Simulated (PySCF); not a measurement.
**A diatomic session: SO, part 1 of 2**

Aim: find the lowest electronic state of SO, scan its bond at several levels of theory, and get bond length, wavenumber and dissociation energy from each curve.

The runs use PySCF 2.14.0; S 6-31G(d,p), O 6-31G(d,p), no relativity.

**What was measured.**

Huber and Herzberg, Constants of Diatomic Molecules, 1979 reports, for the gas: bond length Re 1.48109 Å; harmonic wavenumber ωe 1149.22 cm⁻¹.

The results are compared with them further down.

## (1) Input

A driver script around PySCF takes these settings:

```
atoms                         : S, O
charge                        : 0
basis                         : S 6-31G(d,p), O 6-31G(d,p)
Hamiltonian                   : no relativity
basis functions               : 32
electrons treated             : 24
masses in u                   : 31.9721, 15.9949
levels                        : PBE0, PBE, r²SCAN, TPSS, r²SCAN0, BHandHLYP, CAM-B3LYP, HF, MP2, SCS-MP2, CCSD, CCSD(T)
grid                          : 80 radial by 434 angular points
occupations                   : held fixed by the projection of orbital angular momentum
dissociation limit            : S + O, each in its ground configuration
starting distance in angstrom : 1.585
values of 2S to try           : 0, 2, 4
```

Command:

```bash
$ OMP_NUM_THREADS=1 python dia.py task.json out
```

After the search, every level is run at each distance in turn; below they are sorted by level.

## (2) State search with unrestricted PBE0

Unrestricted PBE0 solutions at 1.585 Å, counted from the lowest. The search isn't exhaustive.

| 2Ms+1 | unpaired | term | E (eV) | ⟨S²⟩ | ⟨Lz²⟩ | μ (D) |
| --- | --- | --- | --- | --- | --- | --- |
| 3 | π ↑↑ | ³Σ⁻ | 0.00 | 2.01 | 0.00 | -1.61 |
| 1 | π ↑↓ | not assigned | 0.33 | 1.01 | 2.01 | -1.65 |
| 1 | none | not assigned | 1.36 | 0.00 | 2.00 | -1.67 |
| 3 | π ↑↑ | not assigned | 3.82 | 2.01 | 2.01 | -0.52 |
| 3 | σ ↑, π ↑ | ³Π | 5.12 | 2.05 | 1.01 | -1.00 |
| 3 | σ ↑, π ↑ | ³Π | 5.31 | 2.01 | 1.00 | -1.02 |
| 1 | σ ↓, π ↑ | not assigned | 5.45 | 1.07 | 1.02 | -0.86 |
| 1 | σ ↓, π ↑ | not assigned | 5.71 | 1.01 | 1.00 | -1.03 |
| 5 | σ ↑, π ↑↑↑ | ⁵Π | 6.92 | 6.00 | 1.00 | 0.06 |
| 3 | σ ↑, π ↑↑↓ | not assigned | 7.83 | 3.01 | 3.02 | 0.02 |

10 of 14 solutions are listed, lowest first.

A term symbol stands only where ⟨S²⟩ and ⟨Lz²⟩ are near those of a pure state. A positive dipole means S(−)O(+).

The most promising solutions are followed along the bond (rough minima from three points):

| 2Ms+1 | unpaired | R at minimum (Å) | energy at minimum (eV) |
| --- | --- | --- | --- |
| 3 | π ↑↑ | 1.51 | 0.00 |
| 1 | π ↑↓ | 1.51 | 0.33 |
| 1 | none | 1.51 | 1.36 |
| 5 | σ ↑, π ↑↑↑ | not bracketed | ≤ 5.93 |

The search made 16 SCF attempts at the starting distance; with the short scans it took 6.3 s of wall time (1 thread of Arm Neoverse V1, shared host).

## (3) First curve: PBE0

State followed: ³Σ⁻ (triplet), unpaired electrons π ↑↑. The scan is laid around 1.508 Å.

Log of the SCF at 1.508 Å:

```text
******** <class 'pyscf.dft.uks_symm.SymAdaptedUKS'> ********
method = SymAdaptedUKS
initial guess = minao
damping factor = 0
level_shift factor = 0
DIIS = <class 'pyscf.scf.diis.CDIIS'>
diis_start_cycle = 1
diis_space = 10
diis_damp = 0
SCF conv_tol = 1e-09
SCF conv_tol_grad = None
SCF max_cycles = 60
direct_scf = False
max_memory 909 MB (current use 248 MB)
number electrons alpha = 13  beta = 11
XC library pyscf.dft.libxc version 7.0.0
    S. Lehtola, C. Steigemann, M. J.T. Oliveira, and M. A.L. Marques.,  SoftwareX 7, 1–5 (2018)
XC functionals = PBE0
    C. Adamo and V. Barone.,  J. Chem. Phys. 110, 6158 (1999)
    M. Ernzerhof and G. E. Scuseria.,  J. Chem. Phys. 110, 5029 (1999)
small_rho_cutoff = 0
Overwritten attributes  get_j get_k get_occ get_jk get_hcore  of <class 'pyscf.dft.uks_symm.SymAdaptedUKS'>
<class 'pyscf.dft.uks_symm.SymAdaptedUKS'> does not have attributes  refdm
Set gradient conv threshold to 3.16228e-05
init E= -473.088153320424
cycle= 1 E= -473.114787197449  delta_E= -0.0266  |g|= 0.0184  |ddm|= 0.0596
cycle= 2 E= -473.114906752328  delta_E= -0.00012  |g|= 0.011  |ddm|= 0.0276
cycle= 3 E= -473.114956197088  delta_E= -4.94e-05  |g|= 0.00497  |ddm|= 0.0113
cycle= 4 E= -473.114965738208  delta_E= -9.54e-06  |g|= 0.00203  |ddm|= 0.00462
cycle= 5 E= -473.114967446748  delta_E= -1.71e-06  |g|= 0.000287  |ddm|= 0.00149
cycle= 6 E= -473.114967497621  delta_E= -5.09e-08  |g|= 8.22e-05  |ddm|= 0.000374
cycle= 7 E= -473.11496750253  delta_E= -4.91e-09  |g|= 9.79e-06  |ddm|= 0.000145
cycle= 8 E= -473.114967502634  delta_E= -1.04e-10  |g|= 1.99e-06  |ddm|= 1.9e-05
Extra cycle  E= -473.114967502635  delta_E= -4.55e-13  |g|= 3.13e-06  |ddm|= 4.24e-06
converged SCF energy = -473.114967502635  <S^2> = 2.0072149  2S+1 = 3.0048061
```

The curve and what changes along it:

| R (Å) | E (eV) | μ (D) | Mulliken charge of S (e) | Mayer bond order | ⟨S²⟩ | HOMO (eV) | LUMO (eV) |
| --- | --- | --- | --- | --- | --- | --- | --- |
| 1.2969 | 1.8071 | -1.13 | 0.31 | 1.92 | 2.01 | -6.48 | -2.07 |
| 1.3572 | 0.7989 | -1.30 | 0.34 | 1.89 | 2.01 | -6.78 | -2.37 |
| 1.4175 | 0.2473 | -1.42 | 0.36 | 1.88 | 2.01 | -7.08 | -2.67 |
| 1.4628 | 0.0529 | -1.49 | 0.37 | 1.87 | 2.01 | -7.29 | -2.88 |
| 1.5080 | 0.0000 | -1.55 | 0.38 | 1.86 | 2.01 | -7.50 | -3.09 |
| 1.5532 | 0.0553 | -1.59 | 0.38 | 1.86 | 2.01 | -7.69 | -3.29 |
| 1.6136 | 0.2544 | -1.62 | 0.37 | 1.86 | 2.01 | -7.93 | -3.55 |
| 1.6890 | 0.6408 | -1.63 | 0.35 | 1.87 | 2.01 | -8.20 | -3.84 |
| 1.7794 | 1.2244 | -1.62 | 0.33 | 1.88 | 2.01 | -8.47 | -4.16 |
| 1.9001 | 2.0933 | -1.56 | 0.28 | 1.89 | 2.01 | -8.74 | -4.53 |

The fit gives Re = 1.506 Å, ωe = 1168 cm⁻¹, ωexe = 5.32 cm⁻¹, αe = 0.00490 cm⁻¹, Be = 0.6976 cm⁻¹, De = 5.07 eV, μ = -1.55 D.

Orbitals nearest the gap at 1.508 Å:

| spin | orbital | ε (eV) | filled | made of |
| --- | --- | --- | --- | --- |
| β | σ | -28.99 | yes | O s 69 %, S s 17 % |
| β | σ | -17.35 | yes | S s 64 %, O s 21 %, O p 11 % |
| α | π | -12.80 | yes | O p 66 %, S p 33 % |
| α | π | -12.80 | yes | O p 66 %, S p 33 % |
| α | σ | -12.72 | yes | O p 52 %, S p 30 %, S s 10 % |
| β | σ | -11.79 | yes | O p 48 %, S p 32 %, S s 13 % |
| β | π | -10.60 | yes | O p 58 %, S p 40 % |
| β | π | -10.60 | yes | O p 58 %, S p 40 % |
| α | π | -7.50 | yes | S p 67 %, O p 32 % |
| α | π | -7.50 | yes | S p 67 %, O p 32 % |
| β | π | -3.09 | no | S p 60 %, O p 39 % |
| β | π | -3.09 | no | S p 60 %, O p 39 % |
| α | σ | 0.45 | no | S p 80 %, O p 12 %, S d 9 % |
| α | σ | 7.12 | no | S s 99 % |

Polarisability there: 23.9 bohr³ along the bond, 10.7 across it. Without diffuse functions these come out too small, above all across the bond.

## (4) Fields at the reference distance

Orbitals, density, ELF and potential are computed afterwards from the orbital file.

Frontier orbitals at PBE0 (alpha spin), with the share of their density that lies nearest to each atom:

| orbital | energy (eV) | lies on |
| --- | --- | --- |
| HOMO | -7.50 | S1 67 %; O2 33 % |
| LUMO | 0.45 | S1 67 %; O2 33 % |

ELF in a plane through or near 2 of the atoms.

Ten even steps from '0' (0.00) to '9' (0.93):
```
0000000000000000000000000000
0000000112221000000000000000
0000001345543100000000000000
0000013667764100000000000000
0000124778875100011100000000
0000236889986311344331000000
0000247999997434677652000000
0000347998656657899874100000
0000357872221678779985210000
0000347743992585767985210000
0000347742992586667985210000
0000357871221678779985210000
0000347998656657899874100000
0000247999997434677652000000
0000236889986311344331000000
0000124778875100011100000000
0000013667764100000000000000
0000001345543100000000000000
0000000112221000000000000000
0000000000000000000000000000
```
The map spans 6.7 Å across and 5.2 Å up, centred on the molecule. Atoms in the plane (x, y in Å): S1 (-0.8, 0.0), O2 (0.8, 0.0).

On the surface of density 0.002 e/bohr³ the electrostatic potential runs, from the 1st to the 99th percentile, from -0.87 V near O2 to 1.44 V near S1.

The spin density lies nearest to S1 59 %; O2 41 %.

## (5) Excited determinants

State 2: Ms = 0 determinant of mixed spin (⟨S²⟩ = 1.01), unpaired electrons π ↑↓, an excited solution.

The SCF at the reference distance, 1.508 Å, printed:

```text
[... 13 set-up lines left out, the same as in an earlier log ...]
max_memory 909 MB (current use 286 MB)
number electrons alpha = 12  beta = 12
[... 7 set-up lines left out, the same as in an earlier log ...]
init E= -473.075632138223
cycle= 1 E= -473.102598510929  delta_E= -0.027  |g|= 0.0184  |ddm|= 0.0597
cycle= 2 E= -473.102716452172  delta_E= -0.000118  |g|= 0.011  |ddm|= 0.0275
cycle= 3 E= -473.10276527722  delta_E= -4.88e-05  |g|= 0.0051  |ddm|= 0.0113
cycle= 4 E= -473.102775368927  delta_E= -1.01e-05  |g|= 0.00187  |ddm|= 0.0046
cycle= 5 E= -473.102776813344  delta_E= -1.44e-06  |g|= 0.000211  |ddm|= 0.00135
cycle= 6 E= -473.102776835475  delta_E= -2.21e-08  |g|= 6.46e-05  |ddm|= 0.000239
cycle= 7 E= -473.102776837865  delta_E= -2.39e-09  |g|= 4.62e-06  |ddm|= 8.64e-05
cycle= 8 E= -473.102776837888  delta_E= -2.27e-11  |g|= 1.68e-06  |ddm|= 1e-05
Extra cycle  E= -473.102776837883  delta_E= 5e-12  |g|= 3.94e-06  |ddm|= 3.83e-06
converged SCF energy = -473.102776837883  <S^2> = 1.0057498  2S+1 = 2.2412049
```

Re = 1.506 Å, ωe = 1168 cm⁻¹; the determinant mixes terms (⟨S²⟩ = 1.01, ⟨Lz²⟩ = 2.01), so these belong to no real state. Its minimum lies 0.33 eV above that of the lowest state.

State 3: singlet, one real π or δ orbital doubly filled (a mixture of terms), an excited solution.

Output of the SCF at 1.508 Å:

```text
[... 13 set-up lines left out, the same as in an earlier log ...]
max_memory 909 MB (current use 269 MB)
[... 8 set-up lines left out, the same as in an earlier log ...]
init E= -473.036507572249
cycle= 1 E= -473.064795320806  delta_E= -0.0283  |g|= 0.0185  |ddm|= 0.0603
cycle= 2 E= -473.064912039253  delta_E= -0.000117  |g|= 0.0107  |ddm|= 0.0275
cycle= 3 E= -473.064963050342  delta_E= -5.1e-05  |g|= 0.00411  |ddm|= 0.0111
cycle= 4 E= -473.064969329575  delta_E= -6.28e-06  |g|= 0.00144  |ddm|= 0.00364
cycle= 5 E= -473.064970253231  delta_E= -9.24e-07  |g|= 7.06e-05  |ddm|= 0.00114
cycle= 6 E= -473.064970256244  delta_E= -3.01e-09  |g|= 1.54e-05  |ddm|= 0.000136
cycle= 7 E= -473.06497025638  delta_E= -1.35e-10  |g|= 1.49e-06  |ddm|= 1.72e-05
Extra cycle  E= -473.064970256374  delta_E= 5.46e-12  |g|= 3.76e-06  |ddm|= 3.71e-06
converged SCF energy = -473.064970256374  <S^2> = -7.1054274e-15  2S+1 = 1
```

Re = 1.506 Å, ωe = 1167 cm⁻¹; the determinant mixes terms (⟨S²⟩ = 0.00, ⟨Lz²⟩ = 2.00), so these belong to no real state. Its minimum lies 1.36 eV above that of the lowest state.

State 4: ⁵Π (quintet), unpaired electrons σ ↑, π ↑↑↑, an excited solution.

The SCF at the reference distance, 1.508 Å, printed:

```text
[... 14 set-up lines left out, the same as in an earlier log ...]
number electrons alpha = 14  beta = 10
[... 7 set-up lines left out, the same as in an earlier log ...]
init E= -472.803391575052
cycle= 1 E= -472.8183288624  delta_E= -0.0149  |g|= 0.0147  |ddm|= 0.225
cycle= 2 E= -472.818325325211  delta_E= 3.54e-06  |g|= 0.0203  |ddm|= 0.0586
cycle= 3 E= -472.818509965832  delta_E= -0.000185  |g|= 0.00201  |ddm|= 0.0194
cycle= 4 E= -472.818512906841  delta_E= -2.94e-06  |g|= 0.000834  |ddm|= 0.00455
cycle= 5 E= -472.818513463662  delta_E= -5.57e-07  |g|= 0.000203  |ddm|= 0.00433
cycle= 6 E= -472.81851349533  delta_E= -3.17e-08  |g|= 5.6e-05  |ddm|= 0.000471
cycle= 7 E= -472.81851349801  delta_E= -2.68e-09  |g|= 1.51e-05  |ddm|= 0.000107
cycle= 8 E= -472.818513498175  delta_E= -1.65e-10  |g|= 2.35e-06  |ddm|= 3.73e-05
Extra cycle  E= -472.818513498176  delta_E= -1.48e-12  |g|= 2.35e-06  |ddm|= 5.12e-06
converged SCF energy = -472.818513498176  <S^2> = 6.0041264  2S+1 = 5.0016503
```

No constants are quoted: no minimum is bracketed among the points kept.

Energy (eV) from the lowest point of the lowest state:

| R (Å) | lowest | state 2 | state 3 | state 4 |
| --- | --- | --- | --- | --- |
| 1.297 | 1.807 | 2.144 | 3.180 | 13.104 |
| 1.357 | 0.799 | 1.134 | 2.167 | 11.156 |
| 1.417 | 0.247 | 0.581 | 1.612 | 9.683 |
| 1.463 | 0.053 | 0.385 | 1.415 | 8.801 |
| 1.508 | 0.000 | 0.332 | 1.360 | 8.067 |
| 1.553 | 0.055 | 0.386 | 1.414 | 7.448 |
| 1.614 | 0.254 | 0.585 | 1.611 | 6.763 |
| 1.689 | 0.641 | 0.971 | 1.996 | 6.093 |
| 1.779 | 1.224 | 1.554 | 2.577 | 5.506 |
| 1.900 | 2.093 | 2.425 | 3.444 | 5.009 |

## (6) PBE (GGA)

The SCF at the reference distance, 1.508 Å, printed:

```text
[... 17 set-up lines left out, the same as in an earlier log ...]
XC functionals = PBE
    J. P. Perdew, K. Burke, and M. Ernzerhof.,  Phys. Rev. Lett. 77, 3865 (1996)
    J. P. Perdew, K. Burke, and M. Ernzerhof.,  Phys. Rev. Lett. 78, 1396 (1997)
    J. P. Perdew, K. Burke, and M. Ernzerhof.,  Phys. Rev. Lett. 77, 3865 (1996)
    J. P. Perdew, K. Burke, and M. Ernzerhof.,  Phys. Rev. Lett. 78, 1396 (1997)
[... 2 set-up lines left out, the same as in an earlier log ...]
init E= -473.089770818358
cycle= 1 E= -473.090608462538  delta_E= -0.000838  |g|= 0.0229  |ddm|= 0.069
cycle= 2 E= -473.086936606465  delta_E= 0.00367  |g|= 0.0934  |ddm|= 0.0886
cycle= 3 E= -473.09089056242  delta_E= -0.00395  |g|= 0.00644  |ddm|= 0.0616
cycle= 4 E= -473.090915207451  delta_E= -2.46e-05  |g|= 0.000829  |ddm|= 0.00758
cycle= 5 E= -473.090915526077  delta_E= -3.19e-07  |g|= 0.00019  |ddm|= 0.00102
cycle= 6 E= -473.090915548633  delta_E= -2.26e-08  |g|= 6.28e-05  |ddm|= 0.000283
cycle= 7 E= -473.090915550979  delta_E= -2.35e-09  |g|= 1.02e-05  |ddm|= 6.9e-05
cycle= 8 E= -473.09091555103  delta_E= -5.02e-11  |g|= 1.32e-06  |ddm|= 9.73e-06
Extra cycle  E= -473.090915551024  delta_E= 5.91e-12  |g|= 3.7e-06  |ddm|= 4.03e-06
converged SCF energy = -473.090915551024  <S^2> = 2.0028198  2S+1 = 3.0018793
```

Re = 1.533 Å, ωe = 1076 cm⁻¹, ωexe = 5.43 cm⁻¹, αe = 0.00512 cm⁻¹, Be = 0.6726 cm⁻¹, De = 5.77 eV, μ = -1.40 D. 4.2 s of CPU time for 12 points, integrals apart.

## (7) r²SCAN (meta-GGA)

Log of the SCF at 1.508 Å:

```text
[... 17 set-up lines left out, the same as in an earlier log ...]
XC functionals = R2SCAN
    J. W. Furness, A. D. Kaplan, J. Ning, J. P. Perdew, and J. Sun.,  J. Phys. Chem. Lett. 11, 8208-8215 (2020)
    J. W. Furness, A. D. Kaplan, J. Ning, J. P. Perdew, and J. Sun.,  J. Phys. Chem. Lett. 11, 9248-9248 (2020)
    J. W. Furness, A. D. Kaplan, J. Ning, J. P. Perdew, and J. Sun.,  J. Phys. Chem. Lett. 11, 8208-8215 (2020)
    J. W. Furness, A. D. Kaplan, J. Ning, J. P. Perdew, and J. Sun.,  J. Phys. Chem. Lett. 11, 9248-9248 (2020)
[... 2 set-up lines left out, the same as in an earlier log ...]
init E= -473.273191299118
cycle= 1 E= -473.273574984466  delta_E= -0.000384  |g|= 0.00325  |ddm|= 0.0428
cycle= 2 E= -473.27357897616  delta_E= -3.99e-06  |g|= 0.00229  |ddm|= 0.0052
cycle= 3 E= -473.273579586325  delta_E= -6.1e-07  |g|= 0.00191  |ddm|= 0.0027
cycle= 4 E= -473.273581244874  delta_E= -1.66e-06  |g|= 0.000437  |ddm|= 0.00171
cycle= 5 E= -473.273581337311  delta_E= -9.24e-08  |g|= 0.000128  |ddm|= 0.000335
cycle= 6 E= -473.273581346827  delta_E= -9.52e-09  |g|= 1.93e-05  |ddm|= 0.000151
cycle= 7 E= -473.273581347059  delta_E= -2.32e-10  |g|= 3.25e-06  |ddm|= 3.14e-05
Extra cycle  E= -473.27358134705  delta_E= 8.87e-12  |g|= 5.81e-06  |ddm|= 9.56e-06
converged SCF energy = -473.27358134705  <S^2> = 2.0069946  2S+1 = 3.0046594
```

Re = 1.517 Å, ωe = 1122 cm⁻¹, ωexe = 5.44 cm⁻¹, αe = 0.00510 cm⁻¹, Be = 0.6869 cm⁻¹, De = 5.35 eV, μ = -1.48 D. 6.1 s of CPU time for 12 points, integrals apart.

(Continued in part 2 of 2.)
